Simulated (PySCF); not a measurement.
**H2S2 at B2PLYP/STO-3G**

What is the vertical ionisation energy of H2S2 at B2PLYP/STO-3G? 

The results are computed with PySCF 2.14.0.

8 further runs of the same task are left out: 8 set aside as unsound or not needed.

### 1 The structure to begin with

H2S2: 4 atoms, total charge 0, spin state singlet. Geometry: relaxed at GFN2-xTB.

Bond lengths: S1–S2 2.045 Å, S1–H3 1.340 Å, S2–H4 1.340 Å. Angles: S1–S2–H4 98.2°, S2–S1–H3 98.1°.

### 2 A single-point energy at B2PLYP/STO-3G

Input file mol.xyz:

```xyz
4
H2S2
S     -0.427380    -0.511820    -0.893940
S     -0.422510     0.717510     0.740680
H      0.706880    -0.077850    -1.459730
H      0.143010    -0.127830     1.612990
```

Input file calc.py:

```python
from pyscf import gto, dft, mp

mol = gto.Mole()
mol.atom = 'mol.xyz'
mol.max_memory = 1860
mol.verbose = 4
mol.charge = 0
mol.basis = 'sto-3g'
mol.build()

ks = dft.RKS(mol, xc='0.53*HF + 0.47*B88, 0.73*LYP')
ks.conv_tol = 1e-10
ks.grids.level = 5
ks.kernel()
if not ks.converged:
    ks = ks.newton().run(ks.mo_coeff, ks.mo_occ)

pt = mp.MP2(ks, frozen=10).run()
e_tot = ks.e_tot + 0.27 * pt.e_corr
print('PT2 part  %.8f' % (0.27 * pt.e_corr))
print('E = %.10f Eh' % e_tot)
```

On the command line:

```sh
$ OMP_NUM_THREADS=1 python calc.py
```

The program printed:

```text
PySCF version 2.14.0

[INPUT] num. atoms = 4
[INPUT] num. electrons = 34
[INPUT] charge = 0
[INPUT] spin (= nelec alpha-beta = 2S) = 0
[INPUT] symmetry False subgroup None
[INPUT] Mole.unit = angstrom
[INPUT] Symbol           X                Y                Z      unit          X                Y                Z       unit  Magmom
[INPUT]  1 S     -0.427380000000  -0.511820000000  -0.893940000000 AA   -0.807631151117  -0.967199625075  -1.689301771794 Bohr   0.0
[INPUT]  2 S     -0.422510000000   0.717510000000   0.740680000000 AA   -0.798428184890   1.355897391637   1.399682345943 Bohr   0.0
[INPUT]  3 H      0.706880000000  -0.077850000000  -1.459730000000 AA    1.335809602933  -0.147115178797  -2.758489915811 Bohr   0.0
[INPUT]  4 H      0.143010000000  -0.127830000000   1.612990000000 AA    0.270249733074  -0.241563690503   3.048109341662 Bohr   0.0

nuclear repulsion = 85.5583699658017
number of shells = 12
number of NR pGTOs = 60
number of NR cGTOs = 20
basis = sto-3g
ecp = {}

******** <class 'pyscf.dft.rks.RKS'> ********
method = RKS
initial guess = minao
damping factor = 0
level_shift factor = 0
DIIS = <class 'pyscf.scf.diis.CDIIS'>
diis_start_cycle = 1
diis_space = 8
diis_damp = 0
SCF conv_tol = 1e-10
SCF conv_tol_grad = None
SCF max_cycles = 50
direct_scf = True
direct_scf_tol = 1e-13
XC library pyscf.dft.libxc version 7.0.0
    S. Lehtola, C. Steigemann, M. J.T. Oliveira, and M. A.L. Marques.,  SoftwareX 7, 1–5 (2018)
XC functionals = 0.53*HF + 0.47*B88, 0.73*LYP
    A. D. Becke.,  Phys. Rev. A 38, 3098 (1988)
    C. Lee, W. Yang, and R. G. Parr.,  Phys. Rev. B 37, 785 (1988)
    B. Miehlich, A. Savin, H. Stoll, and H. Preuss.,  Chem. Phys. Lett. 157, 200 (1989)
radial grids:
    Treutler-Ahlrichs [JCP 102, 346 (1995); DOI:10.1063/1.469408] (M4) radial grids

becke partition: Becke, JCP 88, 2547 (1988); DOI:10.1063/1.454033
pruning grids: <function nwchem_prune>
grids dens level: 5
symmetrized grids: False
atomic radii adjust function: <function treutler_atomic_radii_adjust>
small_rho_cutoff = 0
Set gradient conv threshold to 1e-05
Initial guess from minao.
tot grids = 133176
init E= -788.021639689396
  HOMO = -0.239509388203784  LUMO = 0.0632810517677205  gap/eV = 8.23935
cycle= 1 E= -788.365098007488  delta_E= -0.343  |g|= 0.193  |ddm|=  2.6
  HOMO = -0.16512829715242  LUMO = 0.257028429364999  gap/eV = 11.48747
cycle= 2 E= -788.383563609576  delta_E= -0.0185  |g|= 0.0436  |ddm|= 0.539
  HOMO = -0.189285784637466  LUMO = 0.228210432821414  gap/eV = 11.36065
cycle= 3 E= -788.384510960978  delta_E= -0.000947  |g|= 0.0025  |ddm|= 0.104
  HOMO = -0.18792598277767  LUMO = 0.229983464866629  gap/eV = 11.37190
cycle= 4 E= -788.384514428296  delta_E= -3.47e-06  |g|= 0.000204  |ddm|= 0.00589
  HOMO = -0.187928172123617  LUMO = 0.229982608952877  gap/eV = 11.37193
cycle= 5 E= -788.384514477796  delta_E= -4.95e-08  |g|= 3.53e-05  |ddm|= 0.000959
  HOMO = -0.187928070059525  LUMO = 0.229983188078443  gap/eV = 11.37194
cycle= 6 E= -788.384514479675  delta_E= -1.88e-09  |g|= 6.33e-06  |ddm|= 0.000211
  HOMO = -0.187927988832554  LUMO = 0.229983090013103  gap/eV = 11.37194
cycle= 7 E= -788.384514479734  delta_E= -5.92e-11  |g|= 2.15e-06  |ddm|= 4.02e-05
  HOMO = -0.187927958255066  LUMO = 0.229983112307702  gap/eV = 11.37194
Extra cycle  E= -788.384514479736  delta_E= -1.82e-12  |g|= 1.02e-06  |ddm|= 7.62e-06
converged SCF energy = -788.384514479736

******** <class 'pyscf.mp.mp2.RMP2'> ********
nocc = 7, nmo = 10
frozen orbitals 10
E(RMP2) = -788.446695547183  E_corr = -0.0621810674475031
E(SCS-RMP2) = -788.456937183674  E_corr = -0.0724227039387559
E_corr(same-spin) = -0.00253220422874747
E_corr(oppo-spin) = -0.0596488632187556
PT2 part  -0.01678889
E = -788.4013033679 Eh
```

Wall time 2.4 s (1 thread of Arm Neoverse V1, shared host); peak memory 0.2 GiB.

### 3 The doublet cation, same level

Input file calc.py:

```python
from pyscf import gto, dft, mp

mol = gto.M(
    atom='''
S     -0.807631    -0.967200    -1.689302
S     -0.798428     1.355897     1.399682
H      1.335810    -0.147115    -2.758490
H      0.270250    -0.241564     3.048109
''',
    max_memory=1860,
    verbose=4,
    unit='bohr',
    basis='sto-3g',
    charge=1,
    spin=1,
)

ks = dft.UKS(mol)
ks.xc = '0.53*HF + 0.47*B88, 0.73*LYP'
ks.conv_tol = 1e-10
ks.grids.level = 5
ks.kernel()
if not ks.converged:
    ks = ks.newton().run(ks.mo_coeff, ks.mo_occ)

pt = mp.MP2(ks, frozen=10).run()
etot = ks.e_tot + 0.27 * pt.e_corr
print('PT2 part  %.8f' % (0.27 * pt.e_corr))
print(f'total energy: {etot:.8f} hartree')
```

On the command line:

```sh
$ OMP_NUM_THREADS=1 python calc.py
```

The program printed:

```text
PySCF version 2.14.0

[INPUT] num. atoms = 4
[INPUT] num. electrons = 33
[INPUT] charge = 1
[INPUT] spin (= nelec alpha-beta = 2S) = 1
[INPUT] symmetry False subgroup None
[INPUT] Mole.unit = bohr
[INPUT] Symbol           X                Y                Z      unit          X                Y                Z       unit  Magmom
[INPUT]  1 S     -0.427379920033  -0.511820198402  -0.893940120762 AA   -0.807631000000  -0.967200000000  -1.689302000000 Bohr   0.0
[INPUT]  2 S     -0.422509902160   0.717509792755   0.740679816935 AA   -0.798428000000   1.355897000000   1.399682000000 Bohr   0.0
[INPUT]  3 H      0.706880210119  -0.077849905384  -1.459730044551 AA    1.335810000000  -0.147115000000  -2.758490000000 Bohr   0.0
[INPUT]  4 H      0.143010141251  -0.127830163779   1.612989819200 AA    0.270250000000  -0.241564000000   3.048109000000 Bohr   0.0

nuclear repulsion = 85.5583712268871
number of shells = 12
number of NR pGTOs = 60
number of NR cGTOs = 20
basis = sto-3g
ecp = {}

******** <class 'pyscf.dft.uks.UKS'> ********
method = UKS
initial guess = minao
damping factor = 0
level_shift factor = 0
DIIS = <class 'pyscf.scf.diis.CDIIS'>
diis_start_cycle = 1
diis_space = 8
diis_damp = 0
SCF conv_tol = 1e-10
SCF conv_tol_grad = None
SCF max_cycles = 50
direct_scf = True
direct_scf_tol = 1e-13
number electrons alpha = 17  beta = 16
XC library pyscf.dft.libxc version 7.0.0
    S. Lehtola, C. Steigemann, M. J.T. Oliveira, and M. A.L. Marques.,  SoftwareX 7, 1–5 (2018)
XC functionals = 0.53*HF + 0.47*B88, 0.73*LYP
    A. D. Becke.,  Phys. Rev. A 38, 3098 (1988)
    C. Lee, W. Yang, and R. G. Parr.,  Phys. Rev. B 37, 785 (1988)
    B. Miehlich, A. Savin, H. Stoll, and H. Preuss.,  Chem. Phys. Lett. 157, 200 (1989)
radial grids:
    Treutler-Ahlrichs [JCP 102, 346 (1995); DOI:10.1063/1.469408] (M4) radial grids

becke partition: Becke, JCP 88, 2547 (1988); DOI:10.1063/1.454033
pruning grids: <function nwchem_prune>
grids dens level: 5
symmetrized grids: False
atomic radii adjust function: <function treutler_atomic_radii_adjust>
small_rho_cutoff = 0
Set gradient conv threshold to 1e-05
tot grids = 133176
init E= -788.021639652437
[... the frontier-level lines of each cycle are left out ...]


cycle= 1 E= -788.115964472629  delta_E= -0.0943  |g|= 0.0839  |ddm|= 1.89
cycle= 2 E= -788.124277133229  delta_E= -0.00831  |g|= 0.00887  |ddm|= 0.23
cycle= 3 E= -788.124386598315  delta_E= -0.000109  |g|= 0.0026  |ddm|= 0.0263
cycle= 4 E= -788.124401503384  delta_E= -1.49e-05  |g|= 0.00132  |ddm|= 0.00907
cycle= 5 E= -788.124405318624  delta_E= -3.82e-06  |g|= 0.00115  |ddm|= 0.0065
cycle= 6 E= -788.124407155439  delta_E= -1.84e-06  |g|= 0.000232  |ddm|= 0.00343
cycle= 7 E= -788.124407342799  delta_E= -1.87e-07  |g|= 0.000105  |ddm|= 0.0015
cycle= 8 E= -788.124407391874  delta_E= -4.91e-08  |g|= 8.73e-05  |ddm|= 0.000808
cycle= 9 E= -788.124407414151  delta_E= -2.23e-08  |g|= 9.23e-05  |ddm|= 0.000399
cycle= 10 E= -788.124407258526  delta_E= 1.56e-07  |g|= 4.25e-05  |ddm|= 0.00376
cycle= 11 E= -788.124407220431  delta_E= 3.81e-08  |g|= 5.78e-06  |ddm|= 0.00286
cycle= 12 E= -788.124407220478  delta_E= -4.66e-11  |g|= 2.75e-06  |ddm|= 0.000149
Extra cycle  E= -788.124407220512  delta_E= -3.48e-11  |g|= 2.05e-06  |ddm|= 1.47e-05
converged SCF energy = -788.124407220512  <S^2> = 0.75067768  2S+1 = 2.0006776

******** <class 'pyscf.mp.ump2.UMP2'> ********
nocc = (np.int64(7), np.int64(6)), nmo = (10, 10)
frozen orbitals 10
E(UMP2) = -788.224601322872  E_corr = -0.100194102359219
E(SCS-UMP2) = -788.22864437567  E_corr = -0.104237155157445
E_corr(same-spin) = -0.0184566550080207
E_corr(oppo-spin) = -0.0817374473511985
PT2 part  -0.02705241
total energy: -788.15145963 hartree
```

It took 5.1 s on 1 thread of Arm Neoverse V1, shared host; peak memory 0.21 GiB.

### 4 What came out

At B2PLYP/STO-3G, 10 core orbitals frozen:

```
                                                                quantity          value
                                              singlet H2S2: total energy  -788.40130 Eh
                                  singlet H2S2: dipole moment (SCF part)         1.07 D
                         singlet H2S2: HOMO energy (SCF part's orbitals)       -5.11 eV
                         singlet H2S2: LUMO energy (SCF part's orbitals)        6.26 eV
                       singlet H2S2: HOMO–LUMO gap (SCF part's orbitals)       11.37 eV
                                            doublet cation: total energy  -788.15146 Eh
doublet cation: HOMO energy (SCF part's orbitals) (highest over α and β)      -12.96 eV
 doublet cation: LUMO energy (SCF part's orbitals) (lowest over α and β)       -9.03 eV
                                                    doublet cation: ⟨S²⟩          0.751
                      vertical ionisation energy (to the doublet cation)       6.799 eV
```

What this shows: Removing an electron at fixed nuclei costs 6.80 eV (656 kJ/mol). −ε(HOMO) before ionisation, 5.11 eV, is 1.68 eV below this ionisation energy. In a minimal basis such a difference can be off by several eV, whatever the method.
